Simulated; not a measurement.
# BeMgH (doublet): one geometry, many settings at distance Mg2–H3 = 1.724 Å, part 2 of 2

Gaussian basis; the settings change from run to run.

## Step 6: CCSDT(Q)/B on ROHF/def2-SVP

Input file in.yaml:

```yaml
crystal:
  periodic: [false, false, false]
  atoms:
    - {symbol: Be, position_ang: [0.000000, 0.000000, 2.297743]}
    - {symbol: Mg, position_ang: [0.000000, 0.000000, -0.286971]}
    - {symbol: H, position_ang: [0.000000, 0.000000, -2.010772]}
basis:
  gaussian: {orbitals: def2-SVP, point_charges: [{charge: -1.00, position_ang: [3.819, 0.923, 0.696]}]}
magnetization: {spin_polarized: false, initial_magnetization: 1}
hamiltonian: {pseudopotentials: {relativity: scalar}}
correlation: {method: ccsdt_q_b, electrons: outside_noble_gas}
scf: {lower_state_search: light}
output: {forces: true}
```

Started as:

```console
$ dft run in.yaml --threads 1 --pin off --events-out ev --progress --plain --max-ram 2393MiB
```

Standard output:

```text
Functional definition: HF
  name "HF"
  cite "Fock, Z. Phys. 61, 126 (1930) doi:10.1007/BF01340294"
  parent pbe
  exchange = exact_x
  correlation = 0
537 factors; integrals over basis functions are off by at most 1.9e-7 eV
mean field evaluation 1: about -5847.8487 eV, gradient 6.4e0 eV
mean field evaluation 2: about -5847.9346 eV, gradient 6.7e0 eV
mean field evaluation 4: about -5849.0789 eV, gradient 1.6e0 eV
mean field evaluation 8: about -5849.2569 eV, gradient 2.0e-1 eV
mean field evaluation 16: about -5847.8487 eV, gradient 6.4e0 eV
mean field evaluation 32: about -5849.2578 eV, gradient 2.0e-1 eV
mean field evaluation 64: about -5848.0522 eV, gradient 1.1e0 eV
mean field evaluation 96: about -5845.0796 eV, gradient 3.2e0 eV
mean field evaluation 128: about -5847.8446 eV, gradient 2.5e0 eV
mean field evaluation 160: about -5847.7552 eV, gradient 3.9e-3 eV
mean field evaluation 192: about -5845.2834 eV, gradient 2.5e-1 eV
mean field evaluation 224: about -5846.6141 eV, gradient 6.2e0 eV
mean field -5849.25869218 eV, -214.9562921675 hartree, gradient 1.7e-6 eV, S^2 0.750000; 8 other end points of the search recorded, 0 dependent functions left out
mean field evaluation 256: about -5849.2920 eV, gradient 3.5e-1 eV
mean field evaluation 288: about -5848.1814 eV, gradient 9.9e-1 eV
determinant -5849.25869218 eV, -214.9562921675 hartree, with singles and doubles -5851.14502196 eV, -215.0256135086 hartree
determinant -5848.07183450 eV, -214.9126759524 hartree, with singles and doubles -5850.07336156 eV, -214.9862307154 hartree
determinant -5847.75522123 eV, -214.9010406292 hartree, with singles and doubles -5849.75902649 eV, -214.9746791143 hartree
6 core orbitals not correlated: weight in the atoms' cores, before any rotation towards them, 1.000 or more for the frozen orbitals, at most 0.000 for the correlated occupied ones
reference -5849.25869218 eV, -214.9562921675 hartree; 3, 2 occupied and 23, 24 virtual orbitals, 537 factors
second order -1.24210339 eV of doubles, -0.01648121 eV of singles
cycle   1  -1.62264603 eV  change   -3.6e-1 eV  update   7.3e-2
cycle   2  -1.87104000 eV  change   -2.5e-1 eV  update   4.0e-2
cycle   3  -1.91357845 eV  change   -4.3e-2 eV  update   1.9e-2
cycle   4  -1.93038588 eV  change   -1.7e-2 eV  update   9.1e-3
cycle   5  -1.93322866 eV  change   -2.8e-3 eV  update   4.7e-3
cycle   6  -1.93312603 eV  change    1.0e-4 eV  update   2.2e-3
cycle   7  -1.93410466 eV  change   -9.8e-4 eV  update   1.4e-3
cycle   8  -1.93507641 eV  change   -9.7e-4 eV  update   9.5e-4
cycle   9  -1.93467728 eV  change    4.0e-4 eV  update   5.7e-4
cycle  10  -1.93466307 eV  change    1.4e-5 eV  update   3.5e-4
cycle  11  -1.93470877 eV  change   -4.6e-5 eV  update   2.1e-4
cycle  12  -1.93476946 eV  change   -6.1e-5 eV  update   9.3e-5
cycle  13  -1.93477363 eV  change   -4.2e-6 eV  update   4.8e-5
cycle  14  -1.93472427 eV  change    4.9e-5 eV  update   2.5e-5
cycle  15  -1.93470970 eV  change    1.5e-5 eV  update   1.1e-5
cycle  16  -1.93470597 eV  change    3.7e-6 eV  update   6.2e-6
cycle  17  -1.93470692 eV  change   -9.5e-7 eV  update   3.2e-6
cycle  18  -1.93470727 eV  change   -3.5e-7 eV  update   1.6e-6
cycle  19  -1.93470655 eV  change    7.2e-7 eV  update   8.0e-7
cycle  20  -1.93470600 eV  change    5.4e-7 eV  update   3.6e-7
cycle  21  -1.93470572 eV  change    2.9e-7 eV  update   1.8e-7
perturbative correction -0.00116826 eV, -0.0000429328 hartree
the calculation of the forces begins
Total energy: -5851.19456616 eV, -215.0274342241 hartree
Relativity: scalar
Atom 0 at     0.000000     0.000000     2.297743 Å, force    -0.054079    -0.013070     0.146787 eV/Å
Atom 1 at     0.000000     0.000000    -0.286971 Å, force     0.574933     0.138953     0.009491 eV/Å
Atom 2 at     0.000000     0.000000    -2.010772 Å, force    -0.163090    -0.039417    -0.101208 eV/Å
Dipole moment:     0.434492     0.105011     0.057915 e Å
```

Run time: 11 s. Hardware: 1 thread of AMD EPYC 7B13, shared host; peak memory 0.26 GiB.

From the report: correlation -1.9359 eV; T1 0.046; largest double amplitude 0.08.

## Step 7: CCSDT(Q) on UHF/pcseg-2

Input file in.yaml:

```yaml
crystal:
  periodic: [false, false, false]
  atoms:
    - {symbol: Be, position_ang: [0.000000, 0.000000, 2.297743]}
    - {symbol: Mg, position_ang: [0.000000, 0.000000, -0.286971]}
    - {symbol: H, position_ang: [0.000000, 0.000000, -2.010772]}
basis:
  gaussian: {orbitals: pcseg-2}
magnetization: {spin_polarized: true, initial_magnetization: 1}
correlation: {method: ccsdt_q, electrons: outside_noble_gas, diis_vectors: 2}
scf: {omitted_lower_state_checks: [cluster_reference]}
```

Launched as before.

Standard output:

```text
Functional definition: HF
  name "HF"
  cite "Fock, Z. Phys. 61, 126 (1930) doi:10.1007/BF01340294"
  parent pbe
  exchange = exact_x
  correlation = 0
these checks for a lower state are left out or cut short: cluster_reference
695 factors; integrals over basis functions are off by at most 2.5e-7 eV
mean field evaluation 1: about -5841.8920 eV, gradient 6.0e0 eV
mean field evaluation 2: about -5841.9193 eV, gradient 6.1e0 eV
mean field evaluation 4: about -5843.0864 eV, gradient 1.8e0 eV
mean field evaluation 8: about -5843.2956 eV, gradient 1.7e-1 eV
mean field evaluation 16: about -5843.1887 eV, gradient 1.2e0 eV
mean field evaluation 32: about -5843.0688 eV, gradient 3.4e0 eV
mean field -5843.29707096 eV, -214.7372066289 hartree, gradient 1.9e-6 eV, S^2 0.768330; 5 other end points of the search recorded, 0 dependent functions left out
6 core orbitals not correlated: weight in the atoms' cores, before any rotation towards them, 1.000 or more for the frozen orbitals, at most 0.000 for the correlated occupied ones
reference -5843.29707096 eV, -214.7372066289 hartree; 3, 2 occupied and 39, 40 virtual orbitals, 695 factors
second order -1.46239961 eV of doubles, -0.00000000 eV of singles
cycle   1  -1.81283341 eV  change   -3.5e-1 eV  update   6.8e-2
cycle   2  -2.06096478 eV  change   -2.5e-1 eV  update   3.6e-2
cycle   3  -2.08881469 eV  change   -2.8e-2 eV  update   1.6e-2
cycle   4  -2.10445847 eV  change   -1.6e-2 eV  update   8.5e-3
cycle   5  -2.10994995 eV  change   -5.5e-3 eV  update   4.8e-3
cycle   6  -2.11147073 eV  change   -1.5e-3 eV  update   2.9e-3
cycle   7  -2.11098866 eV  change    4.8e-4 eV  update   1.7e-3
cycle   8  -2.11012271 eV  change    8.7e-4 eV  update   1.0e-3
cycle   9  -2.10941977 eV  change    7.0e-4 eV  update   6.4e-4
cycle  10  -2.10886503 eV  change    5.5e-4 eV  update   4.3e-4
cycle  11  -2.10852778 eV  change    3.4e-4 eV  update   2.9e-4
cycle  12  -2.10832075 eV  change    2.1e-4 eV  update   2.0e-4
cycle  13  -2.10819602 eV  change    1.2e-4 eV  update   1.5e-4
cycle  14  -2.10813597 eV  change    6.0e-5 eV  update   1.0e-4
cycle  15  -2.10810539 eV  change    3.1e-5 eV  update   7.3e-5
cycle  16  -2.10809532 eV  change    1.0e-5 eV  update   5.0e-5
cycle  17  -2.10809518 eV  change    1.4e-7 eV  update   3.3e-5
cycle  18  -2.10809823 eV  change   -3.0e-6 eV  update   2.2e-5
cycle  19  -2.10810239 eV  change   -4.2e-6 eV  update   1.5e-5
cycle  20  -2.10810668 eV  change   -4.3e-6 eV  update   1.0e-5
cycle  21  -2.10811061 eV  change   -3.9e-6 eV  update   7.6e-6
cycle  22  -2.10811370 eV  change   -3.1e-6 eV  update   5.6e-6
cycle  23  -2.10811621 eV  change   -2.5e-6 eV  update   4.1e-6
cycle  24  -2.10811834 eV  change   -2.1e-6 eV  update   3.0e-6
cycle  25  -2.10811963 eV  change   -1.3e-6 eV  update   2.2e-6
cycle  26  -2.10812036 eV  change   -7.3e-7 eV  update   1.5e-6
cycle  27  -2.10812072 eV  change   -3.6e-7 eV  update   1.1e-6
cycle  28  -2.10812078 eV  change   -6.2e-8 eV  update   7.2e-7
cycle  29  -2.10812069 eV  change    9.4e-8 eV  update   5.1e-7
cycle  30  -2.10812053 eV  change    1.5e-7 eV  update   3.7e-7
cycle  31  -2.10812039 eV  change    1.4e-7 eV  update   2.7e-7
perturbative correction -0.00112870 eV, -0.0000414788 hartree
Total energy: -5845.40632005 eV, -214.8147201032 hartree
Checks for a lower state left out: cluster_reference
```

Wall time 10 s (1 thread of AMD EPYC 7B13, shared host).

From the report: ⟨S²⟩ of the determinant 0.768 (pure doublet: 0.75); correlation -2.1092 eV; T1 0.028; largest double amplitude 0.07.

## Step 8: The runs in one table

Where basis and cores are those of an earlier FCI/cc-pVDZ run (-5845.6004 eV), and the state is the same kind, the miss against it is given.

```
                                                              level         correlated  functions  energy (eV)  from FCI (meV)    time
                                                MP2 on ROHF/cc-pVDZ            valence         37   -5845.0035                  0.49 s
                   CASSCF(1,9)/6-31G (excited root 1 of an average)                            24   -5841.5381                  0.67 s
                                                 CCSD on UHF/6-31G*  outside noble gas         36   -5844.8412                  0.57 s
                                           CCSDT(Q) on ROHF/cc-pVDZ  outside noble gas         37   -5845.5996             0.7     5 s
CCSDT(Q)/B on ROHF/def2-SVP (beside a point charge, relativity set)  outside noble gas         32   -5851.1946                    11 s
                                            CCSDT(Q) on UHF/pcseg-2  outside noble gas         48   -5845.4063                    10 s
```

## Step 9: Summary of results

The summary covers parts 1 to 2.

| quantity | value |
| --- | --- |
| runs | 6 |
| quickest | MP2 on ROHF/cc-pVDZ, 0.49 s |
| slowest | CCSDT(Q)/B on ROHF/def2-SVP (beside a point charge, relativity set), 11 s |

In words: Total energies in different bases, with other cores or another treatment of relativity can't be set against each other. CCSDT(Q)/B on ROHF/def2-SVP (beside a point charge, relativity set) took 22 times as long as MP2 on ROHF/cc-pVDZ; the jobs differ in more than the method.
